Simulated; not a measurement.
**AlCO (sextet): one geometry, many settings**

What do other methods and options give for AlCO (sextet) at this geometry, and how long do they take?

Program: an electronic-structure code, Gaussian basis. Level of theory: the settings change from run to run. These are calculated values, not measurements.

28 further runs of the same task are left out: 2 for a known fault of the program, 8 that didn't finish, 18 set aside as unsound or not needed.

### Step 1. What is computed

The geometry is a PBE0/def2-TZVP stationary point (not a proven minimum) of the parent state, kept for this charge and spin.

3 atoms, charge 0, spin multiplicity 6.

Atoms are counted from 1 here; the program's logs count them from 0.

Bond lengths: Al1–C2 1.847 Å, C2–O3 1.158 Å. Angles: Al1–C2–O3 180.0°.

### Step 2. BCCD/6-31G

Input file in.yaml:

```yaml
crystal:
  periodic: [false, false, false]
  atoms:
    - {symbol: Al, position_ang: [0.000000, 0.000000, 1.617200]}
    - {symbol: C, position_ang: [0.000000, 0.000000, -0.229400]}
    - {symbol: O, position_ang: [0.000000, 0.000000, -1.387800]}
basis:
  gaussian: {orbitals: 6-31G}
magnetization: {spin_polarized: true, initial_magnetization: 5}
hamiltonian: {xc: {name: PBE}}
correlation: {method: bccd, electrons: valence}
scf: {lower_state_search: off}
output: {forces: true}
```

Command:

```sh
$ dft run in.yaml --threads 1 --pin off --events-out ev --progress --plain --max-ram 2393MiB
```

The log of the run (excerpt; [...] marks lines left out):

```text
Functional definition: PBE
  name "PBE"
  cite "Perdew, Burke & Ernzerhof, Phys. Rev. Lett. 77, 3865 (1996) doi:10.1103/PhysRevLett.77.3865"
  parent pbe
[...]
343 factors; integrals over basis functions are off by at most 1.2e-4 eV
[...]
mean field -9660.16814092 eV, -355.0046312816 hartree, gradient 3.2e-6 eV, S^2 8.752868; 0 other end points of the search recorded, 0 dependent functions left out
7 core orbitals not correlated: weight in the atoms' cores, before any rotation towards them, 1.000 or more for the frozen orbitals, at most 0.000 for the correlated occupied ones
reference -9639.30164576 eV, -354.2378017284 hartree; 9, 4 occupied and 15, 20 virtual orbitals, 343 factors
second order -3.95286535 eV of doubles, -0.29569611 eV of singles
cycle   1  -4.37490070 eV  change   -1.4e-1 eV  update   6.6e-2
[...]
cycle  24  -4.62125554 eV  change    3.6e-7 eV  update   1.6e-7
[...]
Total energy: -9643.92290131 eV, -354.4076297373 hartree
Atom 0 at     0.000000     0.000000     1.617200 Å, force     0.000000     0.000000     2.337237 eV/Å
Atom 1 at     0.000000     0.000000    -0.229400 Å, force    -0.000000    -0.000000    19.055334 eV/Å
Atom 2 at     0.000000     0.000000    -1.387800 Å, force     0.000000    -0.000000   -21.392570 eV/Å
Dipole moment:    -0.000000     0.000000    -0.187588 e Å
Checks for a lower state left out: starts, cluster_reference, orbital_swaps, neighbouring_geometries, increment
```

It took 2.8 s on 1 thread of Arm Neoverse V2, shared host.

From the report: ⟨S²⟩ of the determinant 8.753 (pure sextet: 8.75); correlation -4.6213 eV; largest double amplitude 0.10.

### Step 3. CCSDT(Q)/B/STO-3G

Input file in.yaml:

```yaml
crystal:
  periodic: [false, false, false]
  atoms:
    - {symbol: Al, position_ang: [0.000000, 0.000000, 1.617200]}
    - {symbol: C, position_ang: [0.000000, 0.000000, -0.229400]}
    - {symbol: O, position_ang: [0.000000, 0.000000, -1.387800]}
basis:
  gaussian: {orbitals: STO-3G}
magnetization: {spin_polarized: true, initial_magnetization: 5}
hamiltonian: {xc: {name: r2SCAN}}
correlation: {method: ccsdt_q_b, electrons: outside_noble_gas}
accuracy: high
output: {forces: true}
```

Same command.

The log of the run (excerpt; [...] marks lines left out):

```text
Functional definition: r2SCAN
  name "r2SCAN"
  cite "Furness, Kaplan, Ning, Perdew & Sun, J. Phys. Chem. Lett. 11, 8208 (2020) doi:10.1021/acs.jpclett.0c02405"
  cite "Furness, Kaplan, Ning, Perdew & Sun, J. Phys. Chem. Lett. 11, 9248 (2020) doi:10.1021/acs.jpclett.0c03077"
  parent r2scan
[...]
325 factors; integrals over basis functions are off by at most 1.7e-9 eV
[...]
mean field -9542.81387577 eV, -350.6919415828 hartree, gradient 6.4e-8 eV, S^2 8.757091; 17 other end points of the search recorded, 0 dependent functions left out
7 core orbitals not correlated: weight in the atoms' cores, before any rotation towards them, 0.999 or more for the frozen orbitals, at most 0.000 for the correlated occupied ones
reference -9518.75661128 eV, -349.8078534195 hartree; 9, 4 occupied and 3, 8 virtual orbitals, 325 factors
second order -1.23239334 eV of doubles, -0.20165664 eV of singles
cycle   1  -1.58911725 eV  change   -1.6e-1 eV  update   5.4e-2
[...]
cycle  46  -1.98276257 eV  change   6.2e-11 eV  update  9.5e-10
perturbative correction -0.01871578 eV, -0.0006877921 hartree
WARN: these amplitudes may be one of several solutions (largest doubles amplitude 0.89, level shift 0.00 eV)
[...]
Total energy: -9520.75808962 eV, -349.8814063920 hartree
Atom 0 at     0.000000     0.000000     1.617200 Å, force     0.000000    -0.000000     1.180295 eV/Å
Atom 1 at     0.000000     0.000000    -0.229400 Å, force     0.000000    -0.000000    28.616874 eV/Å
Atom 2 at     0.000000     0.000000    -1.387800 Å, force     0.000000    -0.000000   -29.797169 eV/Å
Dipole moment:     0.000000     0.000000     0.309232 e Å
```

Run time: 32 s. Hardware: 1 thread of Arm Neoverse V2, shared host.

From the report: ⟨S²⟩ of the determinant 8.757 (pure sextet: 8.75); correlation -2.0015 eV; T1 0.011; largest double amplitude 0.89. The orbitals are Kohn-Sham ones, so correlation energy and T1 don't compare with those on Hartree-Fock orbitals. The report flags that the cluster equations may have other roots.

### Step 4. CASSCF(5,6)/6-31G

Input file in.yaml:

```yaml
crystal:
  periodic: [false, false, false]
  atoms:
    - {symbol: Al, position_ang: [0.000000, 0.000000, 1.617200]}
    - {symbol: C, position_ang: [0.000000, 0.000000, -0.229400]}
    - {symbol: O, position_ang: [0.000000, 0.000000, -1.387800]}
basis:
  gaussian: {orbitals: 6-31G}
magnetization: {spin_polarized: false, initial_magnetization: 5}
correlation: {active_space: {window: {electrons: 5, orbitals: 6}}}
scf: {lower_state_search: full}
```

Same command.

The log of the run (excerpt; [...] marks lines left out):

```text
Functional definition: HF
  name "HF"
  cite "Fock, Z. Phys. 61, 126 (1930) doi:10.1007/BF01340294"
  parent pbe
[...]
343 factors; integrals over basis functions are off by at most 1.2e-4 eV
[...]
mean field -9639.64209877 eV, -354.2503131456 hartree, gradient 2.6e-6 eV, S^2 8.750000; 17 other end points of the search recorded, 0 dependent functions left out
reference -9639.64209877 eV, -354.2503131456 hartree; 16, 11 occupied and 15, 20 virtual orbitals, 343 factors
state -9639.64209877 eV, -354.2503131456 hartree
Total energy: -9639.64209877 eV, -354.2503131456 hartree
```

Wall time 2 s (1 thread of Arm Neoverse V2, shared host).

From the report: 6 determinants; active occupations 1.00, 1.00, 1.00, 1.00, 1.00, 0.00. With so small a space the active step adds no correlation: the energy is the mean field's.

### Step 5. MP2 on UHF/cc-pVDZ

Input file in.yaml:

```yaml
crystal:
  periodic: [false, false, false]
  atoms:
    - {symbol: Al, position_ang: [0.000000, 0.000000, 1.617200]}
    - {symbol: C, position_ang: [0.000000, 0.000000, -0.229400]}
    - {symbol: O, position_ang: [0.000000, 0.000000, -1.387800]}
basis:
  gaussian: {orbitals: cc-pVDZ}
magnetization: {spin_polarized: true, initial_magnetization: 5}
correlation: {method: mp2, electrons: all}
```

The command is unchanged.

The log of the run:

```text
Functional definition: HF
  name "HF"
  cite "Fock, Z. Phys. 61, 126 (1930) doi:10.1007/BF01340294"
  parent pbe
  exchange = exact_x
  correlation = 0
444 factors; integrals over basis functions are off by at most 1.3e-3 eV
mean field evaluation 1: about -9639.9881 eV, gradient 1.4e1 eV
mean field evaluation 2: about -9639.9941 eV, gradient 1.4e1 eV
mean field evaluation 4: about -9641.9322 eV, gradient 2.5e0 eV
mean field evaluation 8: about -9642.0500 eV, gradient 1.1e-1 eV
mean field evaluation 16: about -9642.0830 eV, gradient 4.4e-1 eV
mean field evaluation 32: about -9642.0502 eV, gradient 2.4e-6 eV
mean field evaluation 64: about -9640.0378 eV, gradient 1.5e1 eV
mean field evaluation 96: about -9642.2327 eV, gradient 1.6e0 eV
mean field -9642.26110691 eV, -354.3465599197 hartree, gradient 1.4e-6 eV, S^2 8.769225; 9 other end points of the search recorded, 0 dependent functions left out
reference -9642.26110691 eV, -354.3465599197 hartree; 16, 11 occupied and 30, 35 virtual orbitals, 444 factors
second order -6.58210277 eV of doubles, -0.00000000 eV of singles
Total energy: -9648.84320969 eV, -354.5884477351 hartree
```

It took 1.3 s on 1 thread of Arm Neoverse V2, shared host.

From the report: ⟨S²⟩ of the determinant 8.769 (pure sextet: 8.75).

### Step 6. CCSD(T) on ROHF/cc-pVDZ

Input file in.yaml:

```yaml
crystal:
  periodic: [false, false, false]
  atoms:
    - {symbol: Al, position_ang: [0.000000, 0.000000, 1.617200]}
    - {symbol: C, position_ang: [0.000000, 0.000000, -0.229400]}
    - {symbol: O, position_ang: [0.000000, 0.000000, -1.387800]}
basis:
  gaussian: {orbitals: cc-pVDZ, point_charges: [{charge: 0.50, position_ang: [2.942, -0.106, 0.974]}]}
magnetization: {spin_polarized: false, initial_magnetization: 5}
hamiltonian: {pseudopotentials: {relativity: scalar}}
correlation: {method: ccsd_t, electrons: outside_noble_gas}
output: {forces: true}
```

Same command.

The log of the run (excerpt; [...] marks lines left out):

```text
Functional definition: HF
  name "HF"
  cite "Fock, Z. Phys. 61, 126 (1930) doi:10.1007/BF01340294"
  parent pbe
[...]
444 factors; integrals over basis functions are off by at most 1.3e-3 eV
[...]
mean field -9654.79830713 eV, -354.8072935297 hartree, gradient 2.9e-6 eV, S^2 8.750000; 19 other end points of the search recorded, 0 dependent functions left out
[...]
determinant -9654.79830713 eV, -354.8072935297 hartree, with singles and doubles -9662.24086495 eV, -355.0808024848 hartree
determinant -9654.58852828 eV, -354.7995842992 hartree, with singles and doubles -9661.99408010 eV, -355.0717333087 hartree
determinant -9654.45438980 eV, -354.7946548009 hartree, with singles and doubles -9661.90958155 eV, -355.0686280443 hartree
determinant -9654.11410112 eV, -354.7821494226 hartree, with singles and doubles -9661.53463091 eV, -355.0548488624 hartree
[...]
7 core orbitals not correlated: weight in the atoms' cores, before any rotation towards them, 1.000 or more for the frozen orbitals, at most 0.000 for the correlated occupied ones
reference -9654.79830713 eV, -354.8072935297 hartree; 9, 4 occupied and 30, 35 virtual orbitals, 444 factors
second order -6.49478880 eV of doubles, -0.16966000 eV of singles
cycle   1  -7.44715891 eV  change   -1.3e-6 eV  update   2.3e-6
[...]
cycle  11  -7.44715948 eV  change    2.2e-9 eV  update   4.4e-8
perturbative correction -0.19273062 eV, -0.0070827195 hartree
[...]
Total energy: -9662.43819722 eV, -355.0880543122 hartree
Relativity: scalar
Atom 0 at     0.000000     0.000000     1.617200 Å, force     0.495261    -0.017844     1.734929 eV/Å
Atom 1 at     0.000000     0.000000    -0.229400 Å, force    -0.210226     0.007574    16.782589 eV/Å
Atom 2 at     0.000000     0.000000    -1.387800 Å, force    -0.016212     0.000584   -18.724802 eV/Å
Dipole moment:    -0.316376     0.011399    -0.342958 e Å
```

Run time: 17 s. Hardware: 1 thread of Arm Neoverse V2, shared host.

From the report: correlation -7.6399 eV; T1 0.022; largest double amplitude 0.04.

### Step 7. All runs side by side

 † marks a result that the program doubts.

```
                                                          level         correlated  functions  energy (eV)   time
                                   BCCD/6-31G (on PBE orbitals)            valence         31   -9643.9229  2.8 s
                       CCSDT(Q)/B/STO-3G (on r2SCAN orbitals) †  outside noble gas         19   -9520.7581   32 s
                                              CASSCF(5,6)/6-31G                            31   -9639.6421    2 s
                                             MP2 on UHF/cc-pVDZ                all         46   -9648.8432  1.3 s
CCSD(T) on ROHF/cc-pVDZ (beside a point charge, relativity set)  outside noble gas         46   -9662.4382   17 s
```

### Step 8. What came out

```
quantity                                           value
    runs                                               5
quickest                       MP2 on UHF/cc-pVDZ, 1.3 s
 slowest  CCSDT(Q)/B/STO-3G (on r2SCAN orbitals) †, 32 s
```

What this shows: Total energies in different bases, with other cores or another treatment of relativity can't be set against each other. CCSDT(Q)/B/STO-3G (on r2SCAN orbitals) † took 25 times as long as MP2 on UHF/cc-pVDZ; the jobs differ in more than the method.
